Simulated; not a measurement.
## Litharge PbO: how far can PBE be trusted?

Programs: an electronic-structure code.

Question: For which of these properties of litharge PbO does PBE miss the measurement, in which direction and by how much: lattice constant a, lattice parameter c, bulk modulus, formation enthalpy?

Answer: PBE is well off the measurement for the lattice constant a (+2.04 %); lattice parameter c (+11.8 %); bulk modulus (-70 %).  In between, or not called against an uncorrected reference: formation enthalpy (+0.043 eV/atom).

```csv
property,PBE,LDA,PBEsol,r²SCAN,HSE06,reference,PBE less reference
lattice constant a (Å),4.056,3.944,3.987,3.987,3.980,3.975*,+2.04 %
lattice parameter c (Å),5.616,4.894,5.087,5.335,5.610,5.023* (4.995–5.023),+11.8 %
bulk modulus (GPa),6.83,24.4,17.0,13.0,–,23.1*,-70 %
cohesive energy (eV/atom),4.13,5.08,4.48,4.08,3.82,3.45 ± 0.03,not scored
"band gap (eV), at the measured cell, all with SOC",1.16 (indirect),1.12,1.10,1.46,1.81,–,–
high-frequency dielectric constant,5.56,6.81,6.52,5.55,–,–,–
dielectric constant ε0 (ions relaxed),14.5,16.1,15.8,14.5,–,–,–
elastic constant C11 (GPa),51.5,80.2,67.8,66.5,59.3,–,–
elastic constant C33 (GPa),6.96,25.0,17.4,13.2,7.49,–,–
elastic constant C44 (GPa),4.82,20.0,14.0,12.8,6.74,–,–
Voigt–Reuss–Hill bulk modulus (GPa),16.0,35.2,27.0,24.3,18.0,–,–
polycrystal shear modulus (GPa),9.08,16.8,13.3,11.9,10.9,–,–
formation enthalpy (eV/atom),-1.094,-1.288,-1.112,-1.247,-1.052,-1.137*,+0.043 eV/atom
interlayer binding energy (meV/Å²),3.5,18.9,10.3,8.2,–,–,–
"direct gap at Γ (eV), at the measured cell, all with SOC",2.22,2.17,2.16,2.62,3.06,–,–
```

Where no measured value is used, PBE differs from HSE06 by -0.65 eV in the band gap; from r²SCAN by +0.2 % in the high-frequency dielectric constant; from r²SCAN by 0.0 % in the static dielectric constant; from HSE06 by -13.2 % in the elastic constant C11; from HSE06 by -7.1 % in the elastic constant C33; from HSE06 by -28 % in the elastic constant C44; from HSE06 by -11.1 % in the Voigt–Reuss–Hill bulk modulus; from HSE06 by -16.7 % in the Voigt–Reuss–Hill shear modulus; from r²SCAN by -57 % in the interlayer binding energy; from HSE06 by -0.84 eV in the direct gap at Γ.

A star marks values at room or unstated temperature without corrections; heat and zero-point motion as a rule enlarge cells and lower moduli and gaps.

Called well off beyond 0.150 eV/atom for the formation enthalpy (bounds picked here from the quality of each reference); against an uncorrected reference the lattice constant a is called beyond 0.5 % where a correction would as a rule widen the miss, else beyond 3 %; against an uncorrected reference the lattice parameter c is called beyond 1 % where a correction would as a rule widen the miss, else beyond 3 %; against an uncorrected reference the bulk modulus is called beyond 10 % where a correction would as a rule widen the miss, else beyond 20 %.

Not scored: cohesive energy (spin–orbit coupling left out).

Brackets give the range of the sources taken for a reference, where it is wide.

Free atoms are spin-polarised, in the lowest state found; at levels without +SOC their spin–orbit coupling is left out.

Spin–orbit coupling is included in the two gap rows only; elsewhere it is left out, also for the solid, and its size isn't shown.

Differences are worked out from the printed values.

The references are measured values: lattice constant a room temperature, lattice parameter c room temperature, bulk modulus temperature unstated, cohesive energy derived from tabulated measurements, formation enthalpy room temperature.

Unless a row names a cell, each level is at its own relaxed cell.

Density-functional gaps are differences of (generalised) Kohn–Sham levels.

Caveats: LDA has no dispersion term either, though it tends to give short spacings of layers, chains or molecules (LDA); exact exchange on metals, here the lead metal behind the formation enthalpy, is sensitive to the k mesh and can open a false gap (HSE06); for a layered or molecular solid the relaxed cell lies over 5 % above the published volume, where the minimum can be shallow (PBE, r²SCAN, HSE06); the cell comes from a level without a dispersion term, which matters for the spacing of layers, chains or molecules (PBE, PBEsol, r²SCAN, HSE06); the run warned that the count of filled bands differs between k points (HSE06). The program's density-functional and Hartree–Fock values are scalar-relativistic unless marked +SOC, with PAW data made under PBE.

References as tabulated in Canepa et al. (2012), arXiv:1204.2842; Friedrich et al. (2018), arXiv:1811.08952. Worked out here from the CRC Handbook's enthalpies at 298 K, with a Debye model for the thermal and zero-point parts: PbO.
